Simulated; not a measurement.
**CHMg (doublet): PBE, BLYP, r2SCAN, B97M-V, PBE0, B3LYP, wB97M-V over vertical spin and charge gaps, def2-QZVPP**

How well do these functionals follow the top wave-function level for CHMg (doublet) over vertical spin and charge gaps?

Program: an electronic-structure code, Gaussian basis. Level of theory: def2-QZVPP, all electrons in the functionals. These are calculated values, not measurements.

To be run: PBE, BLYP, r2SCAN, B97M-V, PBE0, B3LYP, wB97M-V, at charge 0, doublet; charge 0, quartet; charge 1, singlet; charge 1, triplet.

2 further runs of the same task are left out: 2 set aside as unsound or not needed.

### Step 1. The geometry

The geometry is a PBE0/def2-TZVP stationary point (not a proven minimum).

3 atoms, charge 0, spin multiplicity 2.

Atoms are counted from 1 here; the program's logs count them from 0.

Bond lengths: C1–Mg2 2.097 Å, Mg2–H3 1.697 Å. Angles: C1–Mg2–H3 180.0°.

No dispersion term is added; B97M-V, wB97M-V hold VV10 nonlocal correlation. B3LYP takes the VWN-RPA correlation.

The geometry shown and the zero of energy belong to the point charge 0, doublet. The yardstick, UCCSD(T), and other wave-function levels (R restricted, U unrestricted, valence and pair active spaces) come from earlier runs.

### Step 2. PBE, charge 0, doublet

The input, in.yaml:

```yaml
crystal:
  periodic: [false, false, false]
  atoms:
    - {symbol: C, position_ang: [0.000000, 0.000000, 1.963452]}
    - {symbol: Mg, position_ang: [0.000000, 0.000000, -0.133469]}
    - {symbol: H, position_ang: [0.000000, 0.000000, -1.829984]}
basis:
  gaussian: {orbitals: "def2-QZVPP.json"}
magnetization: {spin_polarized: true, initial_magnetization: 1}
hamiltonian: {xc: {name: PBE}}
output: {orbitals: {seedname: orbitals}}
```

Command:

```bash
$ dft run in.yaml --threads 1 --pin off --events-out ev --progress --plain --max-ram 2393MiB
```

Standard output, cut to the lines that bear on the results:

```text
Functional definition: PBE
  name "PBE"
  cite "Perdew, Burke & Ernzerhof, Phys. Rev. Lett. 77, 3865 (1996) doi:10.1103/PhysRevLett.77.3865"
  parent pbe
[...]
605 factors; their error is unknown
[...]
mean field -6486.93572878 eV, -238.3904910298 hartree, gradient 9.1e-6 eV, S^2 1.660897; 16 other end points of the search recorded, 0 dependent functions left out
reference -6486.93577741 eV, -238.3904928169 hartree; 10, 9 occupied and 140, 141 virtual orbitals, 605 factors
Total energy: -6486.93577741 eV, -238.3904928169 hartree
```

Run time: 28 s. Hardware: 1 thread of Arm Neoverse V1, shared host; peak memory 0.25 GiB.

From the report: ⟨S²⟩ of the determinant 1.661 (pure doublet: 0.75). The determinant is far from a pure spin state, so its energy mixes those of several spin states (harmless only where they are near-degenerate, as at dissociation).

### Step 3. PBE, charge 0, quartet

Edit in.yaml of step 2 so:

```diff
@@ -8,3 +8,3 @@
   gaussian: {orbitals: "def2-QZVPP.json"}
-magnetization: {spin_polarized: true, initial_magnetization: 1}
+magnetization: {spin_polarized: true, initial_magnetization: 3}
 hamiltonian: {xc: {name: PBE}}
```

The command is unchanged.

Standard output, cut to the lines that bear on the results:

```text
Functional definition: PBE
  name "PBE"
  cite "Perdew, Burke & Ernzerhof, Phys. Rev. Lett. 77, 3865 (1996) doi:10.1103/PhysRevLett.77.3865"
  parent pbe
[...]
605 factors; their error is unknown
[...]
mean field -6487.48438776 eV, -238.4106538753 hartree, gradient 1.3e-5 eV, S^2 3.752263; 0 other end points of the search recorded, 0 dependent functions left out
reference -6487.48443931 eV, -238.4106557698 hartree; 11, 8 occupied and 139, 142 virtual orbitals, 605 factors
Total energy: -6487.48443931 eV, -238.4106557698 hartree
```

Run time: 2.9 s. Hardware: 1 thread of Arm Neoverse V1, shared host.

From the report: ⟨S²⟩ of the determinant 3.752 (pure quartet: 3.75).

From charge 0, doublet: -0.549 eV.

### Step 4. PBE, charge 1, singlet

Edit in.yaml of step 3 so:

```diff
@@ -8,3 +8,4 @@
   gaussian: {orbitals: "def2-QZVPP.json"}
-magnetization: {spin_polarized: true, initial_magnetization: 3}
+total_charge: 1
+magnetization: {spin_polarized: true, initial_magnetization: 0}
 hamiltonian: {xc: {name: PBE}}
```

Launched as before.

Standard output, cut to the lines that bear on the results:

```text
Functional definition: PBE
  name "PBE"
  cite "Perdew, Burke & Ernzerhof, Phys. Rev. Lett. 77, 3865 (1996) doi:10.1103/PhysRevLett.77.3865"
  parent pbe
[...]
605 factors; their error is unknown
[...]
mean field -6477.96924828 eV, -238.0609789492 hartree, gradient 2.8e-6 eV, S^2 1.106790; 12 other end points of the search recorded, 0 dependent functions left out
reference -6477.96929224 eV, -238.0609805647 hartree; 9, 9 occupied and 141, 141 virtual orbitals, 605 factors
Total energy: -6477.96929224 eV, -238.0609805647 hartree
```

It took 43 s on 1 thread of Arm Neoverse V1, shared host; peak memory 0.27 GiB.

From the report: ⟨S²⟩ of the determinant 1.107 (pure singlet: 0.00). The determinant is far from a pure spin state, so its energy mixes those of several spin states (harmless only where they are near-degenerate, as at dissociation).

From charge 0, doublet: +8.966 eV.

### Step 5. PBE, charge 1, triplet

Edit in.yaml of step 4 so:

```diff
@@ -9,3 +9,3 @@
 total_charge: 1
-magnetization: {spin_polarized: true, initial_magnetization: 0}
+magnetization: {spin_polarized: true, initial_magnetization: 2}
 hamiltonian: {xc: {name: PBE}}
```

The command is unchanged.

Standard output, cut to the lines that bear on the results:

```text
Functional definition: PBE
  name "PBE"
  cite "Perdew, Burke & Ernzerhof, Phys. Rev. Lett. 77, 3865 (1996) doi:10.1103/PhysRevLett.77.3865"
  parent pbe
[...]
605 factors; their error is unknown
[...]
mean field -6478.31157618 eV, -238.0735592674 hartree, gradient 2.3e-5 eV, S^2 2.206741; 13 other end points of the search recorded, 0 dependent functions left out
reference -6478.31162197 eV, -238.0735609500 hartree; 10, 8 occupied and 140, 142 virtual orbitals, 605 factors
Total energy: -6478.31162197 eV, -238.0735609500 hartree
```

Wall time 31 s (1 thread of Arm Neoverse V1, shared host); peak memory 0.26 GiB.

From the report: ⟨S²⟩ of the determinant 2.207 (pure triplet: 2.00).

From charge 0, doublet: +8.624 eV.

### Step 6. BLYP, charge 0, doublet

Edit in.yaml of step 5 so:

```diff
@@ -8,5 +8,3 @@
   gaussian: {orbitals: "def2-QZVPP.json"}
-total_charge: 1
-magnetization: {spin_polarized: true, initial_magnetization: 2}
-hamiltonian: {xc: {name: PBE}}
-output: {orbitals: {seedname: orbitals}}
+magnetization: {spin_polarized: true, initial_magnetization: 1}
+hamiltonian: {xc: {name: BLYP}}
```

Same command.

Standard output, cut to the lines that bear on the results:

```text
Functional definition: BLYP
  name "BLYP"
  cite "Becke, Phys. Rev. A 38, 3098 (1988) doi:10.1103/PhysRevA.38.3098"
  cite "Lee, Yang & Parr, Phys. Rev. B 37, 785 (1988) doi:10.1103/PhysRevB.37.785"
[...]
605 factors; their error is unknown
[...]
mean field -6491.81163611 eV, -238.5696773190 hartree, gradient 2.4e-6 eV, S^2 1.636044; 17 other end points of the search recorded, 0 dependent functions left out
reference -6491.81193334 eV, -238.5696882420 hartree; 10, 9 occupied and 140, 141 virtual orbitals, 605 factors
Total energy: -6491.81193334 eV, -238.5696882420 hartree
```

It took 32 s on 1 thread of Arm Neoverse V1, shared host; peak memory 0.27 GiB.

From the report: ⟨S²⟩ of the determinant 1.636 (pure doublet: 0.75). The determinant is far from a pure spin state, so its energy mixes those of several spin states (harmless only where they are near-degenerate, as at dissociation).

### Step 7. BLYP, charge 0, quartet

Edit in.yaml of step 6 so:

```diff
@@ -8,3 +8,3 @@
   gaussian: {orbitals: "def2-QZVPP.json"}
-magnetization: {spin_polarized: true, initial_magnetization: 1}
+magnetization: {spin_polarized: true, initial_magnetization: 3}
 hamiltonian: {xc: {name: BLYP}}
```

Same command.

Standard output, cut to the lines that bear on the results:

```text
Functional definition: BLYP
  name "BLYP"
  cite "Becke, Phys. Rev. A 38, 3098 (1988) doi:10.1103/PhysRevA.38.3098"
  cite "Lee, Yang & Parr, Phys. Rev. B 37, 785 (1988) doi:10.1103/PhysRevB.37.785"
[...]
605 factors; their error is unknown
[...]
mean field -6492.22012772 eV, -238.5846891088 hartree, gradient 1.3e-5 eV, S^2 3.753318; 0 other end points of the search recorded, 0 dependent functions left out
reference -6492.22042876 eV, -238.5847001719 hartree; 11, 8 occupied and 139, 142 virtual orbitals, 605 factors
Total energy: -6492.22042876 eV, -238.5847001719 hartree
```

Wall time 3.3 s (1 thread of Arm Neoverse V1, shared host).

From the report: ⟨S²⟩ of the determinant 3.753 (pure quartet: 3.75).

From charge 0, doublet: -0.408 eV.

### Step 8. BLYP, charge 1, singlet

Edit in.yaml of step 7 so:

```diff
@@ -8,3 +8,4 @@
   gaussian: {orbitals: "def2-QZVPP.json"}
-magnetization: {spin_polarized: true, initial_magnetization: 3}
+total_charge: 1
+magnetization: {spin_polarized: true, initial_magnetization: 0}
 hamiltonian: {xc: {name: BLYP}}
```

The command is unchanged.

Standard output, cut to the lines that bear on the results:

```text
Functional definition: BLYP
  name "BLYP"
  cite "Becke, Phys. Rev. A 38, 3098 (1988) doi:10.1103/PhysRevA.38.3098"
  cite "Lee, Yang & Parr, Phys. Rev. B 37, 785 (1988) doi:10.1103/PhysRevB.37.785"
[...]
605 factors; their error is unknown
[...]
mean field -6483.02095878 eV, -238.2466258859 hartree, gradient 7.3e-6 eV, S^2 1.068542; 17 other end points of the search recorded, 0 dependent functions left out
reference -6483.02126211 eV, -238.2466370329 hartree; 9, 9 occupied and 141, 141 virtual orbitals, 605 factors
Total energy: -6483.02126211 eV, -238.2466370329 hartree
```

Run time: 52 s. Hardware: 1 thread of Arm Neoverse V1, shared host; peak memory 0.27 GiB.

From the report: ⟨S²⟩ of the determinant 1.069 (pure singlet: 0.00). The determinant is far from a pure spin state, so its energy mixes those of several spin states (harmless only where they are near-degenerate, as at dissociation).

From charge 0, doublet: +8.791 eV.

### Step 9. BLYP, charge 1, triplet

Edit in.yaml of step 8 so:

```diff
@@ -9,3 +9,3 @@
 total_charge: 1
-magnetization: {spin_polarized: true, initial_magnetization: 0}
+magnetization: {spin_polarized: true, initial_magnetization: 2}
 hamiltonian: {xc: {name: BLYP}}
```

Launched as before.

Standard output, cut to the lines that bear on the results:

```text
Functional definition: BLYP
  name "BLYP"
  cite "Becke, Phys. Rev. A 38, 3098 (1988) doi:10.1103/PhysRevA.38.3098"
  cite "Lee, Yang & Parr, Phys. Rev. B 37, 785 (1988) doi:10.1103/PhysRevB.37.785"
[...]
605 factors; their error is unknown
[...]
mean field -6483.28658889 eV, -238.2563876122 hartree, gradient 1.3e-5 eV, S^2 2.021812; 5 other end points of the search recorded, 0 dependent functions left out
reference -6483.28689258 eV, -238.2563987726 hartree; 10, 8 occupied and 140, 142 virtual orbitals, 605 factors
Total energy: -6483.28689258 eV, -238.2563987726 hartree
```

Wall time 32 s (1 thread of Arm Neoverse V1, shared host); peak memory 0.27 GiB.

From the report: ⟨S²⟩ of the determinant 2.022 (pure triplet: 2.00).

From charge 0, doublet: +8.525 eV.

### Step 10. r2SCAN, charge 0, doublet

Edit in.yaml of step 9 so:

```diff
@@ -8,4 +8,3 @@
   gaussian: {orbitals: "def2-QZVPP.json"}
-total_charge: 1
-magnetization: {spin_polarized: true, initial_magnetization: 2}
-hamiltonian: {xc: {name: BLYP}}
+magnetization: {spin_polarized: true, initial_magnetization: 1}
+hamiltonian: {xc: {name: r2SCAN}}
```

The command is unchanged.

Standard output, cut to the lines that bear on the results:

```text
Functional definition: r2SCAN
  name "r2SCAN"
  cite "Furness, Kaplan, Ning, Perdew & Sun, J. Phys. Chem. Lett. 11, 8208 (2020) doi:10.1021/acs.jpclett.0c02405"
  cite "Furness, Kaplan, Ning, Perdew & Sun, J. Phys. Chem. Lett. 11, 9248 (2020) doi:10.1021/acs.jpclett.0c03077"
  parent r2scan
[...]
605 factors; their error is unknown
[...]
mean field -6490.62096084 eV, -238.5259208101 hartree, gradient 9.8e-6 eV, S^2 1.703577; 12 other end points of the search recorded, 0 dependent functions left out
reference -6490.62098133 eV, -238.5259215631 hartree; 10, 9 occupied and 140, 141 virtual orbitals, 605 factors
Total energy: -6490.62098133 eV, -238.5259215631 hartree
```

Run time: 60 s. Hardware: 1 thread of Arm Neoverse V1, shared host; peak memory 0.32 GiB.

From the report: ⟨S²⟩ of the determinant 1.704 (pure doublet: 0.75). The determinant is far from a pure spin state, so its energy mixes those of several spin states (harmless only where they are near-degenerate, as at dissociation).

### Step 11. r2SCAN, charge 0, quartet

Edit in.yaml of step 10 so:

```diff
@@ -8,3 +8,3 @@
   gaussian: {orbitals: "def2-QZVPP.json"}
-magnetization: {spin_polarized: true, initial_magnetization: 1}
+magnetization: {spin_polarized: true, initial_magnetization: 3}
 hamiltonian: {xc: {name: r2SCAN}}
```

The command is unchanged.

Standard output, cut to the lines that bear on the results:

```text
Functional definition: r2SCAN
  name "r2SCAN"
  cite "Furness, Kaplan, Ning, Perdew & Sun, J. Phys. Chem. Lett. 11, 8208 (2020) doi:10.1021/acs.jpclett.0c02405"
  cite "Furness, Kaplan, Ning, Perdew & Sun, J. Phys. Chem. Lett. 11, 9248 (2020) doi:10.1021/acs.jpclett.0c03077"
  parent r2scan
[...]
605 factors; their error is unknown
[...]
mean field -6491.23531808 eV, -238.5484980222 hartree, gradient 1.9e-5 eV, S^2 3.753688; 0 other end points of the search recorded, 0 dependent functions left out
reference -6491.23533902 eV, -238.5484987917 hartree; 11, 8 occupied and 139, 142 virtual orbitals, 605 factors
Total energy: -6491.23533902 eV, -238.5484987917 hartree
```

Run time: 7 s. Hardware: 1 thread of Arm Neoverse V1, shared host.

From the report: ⟨S²⟩ of the determinant 3.754 (pure quartet: 3.75).

From charge 0, doublet: -0.614 eV.

### Step 12. r2SCAN, charge 1, singlet

Edit in.yaml of step 11 so:

```diff
@@ -8,3 +8,4 @@
   gaussian: {orbitals: "def2-QZVPP.json"}
-magnetization: {spin_polarized: true, initial_magnetization: 3}
+total_charge: 1
+magnetization: {spin_polarized: true, initial_magnetization: 0}
 hamiltonian: {xc: {name: r2SCAN}}
```

The command is unchanged.

Standard output, cut to the lines that bear on the results:

```text
Functional definition: r2SCAN
  name "r2SCAN"
  cite "Furness, Kaplan, Ning, Perdew & Sun, J. Phys. Chem. Lett. 11, 8208 (2020) doi:10.1021/acs.jpclett.0c02405"
  cite "Furness, Kaplan, Ning, Perdew & Sun, J. Phys. Chem. Lett. 11, 9248 (2020) doi:10.1021/acs.jpclett.0c03077"
  parent r2scan
[...]
605 factors; their error is unknown
[...]
mean field -6481.44924956 eV, -238.1888666374 hartree, gradient 1.2e-6 eV, S^2 1.186298; 12 other end points of the search recorded, 0 dependent functions left out
reference -6481.44926589 eV, -238.1888672373 hartree; 9, 9 occupied and 141, 141 virtual orbitals, 605 factors
Total energy: -6481.44926589 eV, -238.1888672373 hartree
```

Wall time 89 s (1 thread of Arm Neoverse V1, shared host); peak memory 0.32 GiB.

From the report: ⟨S²⟩ of the determinant 1.186 (pure singlet: 0.00). The determinant is far from a pure spin state, so its energy mixes those of several spin states (harmless only where they are near-degenerate, as at dissociation).

From charge 0, doublet: +9.172 eV.

### Step 13. r2SCAN, charge 1, triplet

Edit in.yaml of step 12 so:

```diff
@@ -9,3 +9,3 @@
 total_charge: 1
-magnetization: {spin_polarized: true, initial_magnetization: 0}
+magnetization: {spin_polarized: true, initial_magnetization: 2}
 hamiltonian: {xc: {name: r2SCAN}}
```

The command is unchanged.

Standard output, cut to the lines that bear on the results:

```text
Functional definition: r2SCAN
  name "r2SCAN"
  cite "Furness, Kaplan, Ning, Perdew & Sun, J. Phys. Chem. Lett. 11, 8208 (2020) doi:10.1021/acs.jpclett.0c02405"
  cite "Furness, Kaplan, Ning, Perdew & Sun, J. Phys. Chem. Lett. 11, 9248 (2020) doi:10.1021/acs.jpclett.0c03077"
  parent r2scan
[...]
605 factors; their error is unknown
[...]
mean field -6481.91691468 eV, -238.2060530134 hartree, gradient 2.4e-5 eV, S^2 2.244338; 14 other end points of the search recorded, 0 dependent functions left out
reference -6481.91693164 eV, -238.2060536367 hartree; 10, 8 occupied and 140, 142 virtual orbitals, 605 factors
Total energy: -6481.91693164 eV, -238.2060536367 hartree
```

Run time: 61 s. Hardware: 1 thread of Arm Neoverse V1, shared host; peak memory 0.32 GiB.

From the report: ⟨S²⟩ of the determinant 2.244 (pure triplet: 2.00).

From charge 0, doublet: +8.704 eV.

### Step 14. B97M-V, charge 0, doublet

Edit in.yaml of step 13 so:

```diff
@@ -8,4 +8,3 @@
   gaussian: {orbitals: "def2-QZVPP.json"}
-total_charge: 1
-magnetization: {spin_polarized: true, initial_magnetization: 2}
-hamiltonian: {xc: {name: r2SCAN}}
+magnetization: {spin_polarized: true, initial_magnetization: 1}
+hamiltonian: {xc: {name: B97M-V}}
```

The command is unchanged.

Standard output, cut to the lines that bear on the results:

```text
Functional definition: B97M-V
  name "B97M-V"
  cite "Mardirossian & Head-Gordon, J. Chem. Phys. 142, 074111 (2015) doi:10.1063/1.4907719"
  cite "Becke, J. Chem. Phys. 107, 8554 (1997) doi:10.1063/1.475007"
  cite "Vydrov & Van Voorhis, J. Chem. Phys. 133, 244103 (2010) doi:10.1063/1.3521275"
  # Of w^i u^j: cxij and so on, Table III.
[...]
  gx(w, u) = cx00 + cx01*u + cx02*u^2 + (cx10 + cx11*u)*w
[...]
  gos(w, u) = cos00 + cos01*u + cos03*u^3 + cos10*w + cos32*w^3*u^2
[...]
      + integral(e_c_pw_mod_opposite_spin*gos(b97_w_opposite, b97_u_opposite)) + vv10(b, c)
605 factors; their error is unknown
[...]
mean field -6490.72428611 eV, -238.5297179438 hartree, gradient 1.5e-5 eV, S^2 1.597908; 17 other end points of the search recorded, 0 dependent functions left out
reference -6490.72435674 eV, -238.5297205393 hartree; 10, 9 occupied and 140, 141 virtual orbitals, 605 factors
Total energy: -6490.72435674 eV, -238.5297205393 hartree
```

Wall time 89 s (1 thread of Arm Neoverse V1, shared host); peak memory 0.36 GiB.

From the report: ⟨S²⟩ of the determinant 1.598 (pure doublet: 0.75). The determinant is far from a pure spin state, so its energy mixes those of several spin states (harmless only where they are near-degenerate, as at dissociation).

### Step 15. B97M-V, charge 0, quartet

Edit in.yaml of step 14 so:

```diff
@@ -8,3 +8,3 @@
   gaussian: {orbitals: "def2-QZVPP.json"}
-magnetization: {spin_polarized: true, initial_magnetization: 1}
+magnetization: {spin_polarized: true, initial_magnetization: 3}
 hamiltonian: {xc: {name: B97M-V}}
```

Same command.

Standard output, cut to the lines that bear on the results:

```text
Functional definition: B97M-V
  name "B97M-V"
  cite "Mardirossian & Head-Gordon, J. Chem. Phys. 142, 074111 (2015) doi:10.1063/1.4907719"
  cite "Becke, J. Chem. Phys. 107, 8554 (1997) doi:10.1063/1.475007"
  cite "Vydrov & Van Voorhis, J. Chem. Phys. 133, 244103 (2010) doi:10.1063/1.3521275"
  # Of w^i u^j: cxij and so on, Table III.
[...]
  gx(w, u) = cx00 + cx01*u + cx02*u^2 + (cx10 + cx11*u)*w
[...]
  gos(w, u) = cos00 + cos01*u + cos03*u^3 + cos10*w + cos32*w^3*u^2
[...]
      + integral(e_c_pw_mod_opposite_spin*gos(b97_w_opposite, b97_u_opposite)) + vv10(b, c)
605 factors; their error is unknown
[...]
mean field -6491.58262238 eV, -238.5612612196 hartree, gradient 3.1e-5 eV, S^2 3.756315; 0 other end points of the search recorded, 0 dependent functions left out
reference -6491.58269678 eV, -238.5612639538 hartree; 11, 8 occupied and 139, 142 virtual orbitals, 605 factors
Total energy: -6491.58269678 eV, -238.5612639538 hartree
```

Run time: 10 s. Hardware: 1 thread of Arm Neoverse V1, shared host.

From the report: ⟨S²⟩ of the determinant 3.756 (pure quartet: 3.75).

From charge 0, doublet: -0.858 eV.

### Step 16. B97M-V, charge 1, singlet

Edit in.yaml of step 15 so:

```diff
@@ -8,3 +8,4 @@
   gaussian: {orbitals: "def2-QZVPP.json"}
-magnetization: {spin_polarized: true, initial_magnetization: 3}
+total_charge: 1
+magnetization: {spin_polarized: true, initial_magnetization: 0}
 hamiltonian: {xc: {name: B97M-V}}
```

Same command.

Standard output, cut to the lines that bear on the results:

```text
Functional definition: B97M-V
  name "B97M-V"
  cite "Mardirossian & Head-Gordon, J. Chem. Phys. 142, 074111 (2015) doi:10.1063/1.4907719"
  cite "Becke, J. Chem. Phys. 107, 8554 (1997) doi:10.1063/1.475007"
  cite "Vydrov & Van Voorhis, J. Chem. Phys. 133, 244103 (2010) doi:10.1063/1.3521275"
  # Of w^i u^j: cxij and so on, Table III.
[...]
  gx(w, u) = cx00 + cx01*u + cx02*u^2 + (cx10 + cx11*u)*w
[...]
  gos(w, u) = cos00 + cos01*u + cos03*u^3 + cos10*w + cos32*w^3*u^2
[...]
      + integral(e_c_pw_mod_opposite_spin*gos(b97_w_opposite, b97_u_opposite)) + vv10(b, c)
605 factors; their error is unknown
[...]
mean field -6481.64757420 eV, -238.1961549335 hartree, gradient 9.1e-6 eV, S^2 0.993401; 14 other end points of the search recorded, 0 dependent functions left out
reference -6481.64763785 eV, -238.1961572723 hartree; 9, 9 occupied and 141, 141 virtual orbitals, 605 factors
Total energy: -6481.64763785 eV, -238.1961572723 hartree
```

Wall time 2 min (1 thread of Arm Neoverse V1, shared host); peak memory 0.39 GiB.

From the report: ⟨S²⟩ of the determinant 0.993 (pure singlet: 0.00). The determinant is far from a pure spin state, so its energy mixes those of several spin states (harmless only where they are near-degenerate, as at dissociation).

From charge 0, doublet: +9.077 eV.

### Step 17. B97M-V, charge 1, triplet

Edit in.yaml of step 16 so:

```diff
@@ -9,3 +9,3 @@
 total_charge: 1
-magnetization: {spin_polarized: true, initial_magnetization: 0}
+magnetization: {spin_polarized: true, initial_magnetization: 2}
 hamiltonian: {xc: {name: B97M-V}}
```

Launched as before.

Standard output, cut to the lines that bear on the results:

```text
Functional definition: B97M-V
  name "B97M-V"
  cite "Mardirossian & Head-Gordon, J. Chem. Phys. 142, 074111 (2015) doi:10.1063/1.4907719"
  cite "Becke, J. Chem. Phys. 107, 8554 (1997) doi:10.1063/1.475007"
  cite "Vydrov & Van Voorhis, J. Chem. Phys. 133, 244103 (2010) doi:10.1063/1.3521275"
  # Of w^i u^j: cxij and so on, Table III.
[...]
  gx(w, u) = cx00 + cx01*u + cx02*u^2 + (cx10 + cx11*u)*w
[...]
  gos(w, u) = cos00 + cos01*u + cos03*u^3 + cos10*w + cos32*w^3*u^2
[...]
      + integral(e_c_pw_mod_opposite_spin*gos(b97_w_opposite, b97_u_opposite)) + vv10(b, c)
605 factors; their error is unknown
[...]
mean field -6482.29006258 eV, -238.2197659457 hartree, gradient 2.2e-5 eV, S^2 2.149635; 9 other end points of the search recorded, 0 dependent functions left out
reference -6482.29012756 eV, -238.2197683339 hartree; 10, 8 occupied and 140, 142 virtual orbitals, 605 factors
Total energy: -6482.29012756 eV, -238.2197683339 hartree
```

Wall time 92 s (1 thread of Arm Neoverse V1, shared host); peak memory 0.38 GiB.

From the report: ⟨S²⟩ of the determinant 2.150 (pure triplet: 2.00).

From charge 0, doublet: +8.434 eV.

(Continued in part 2 of 2.)
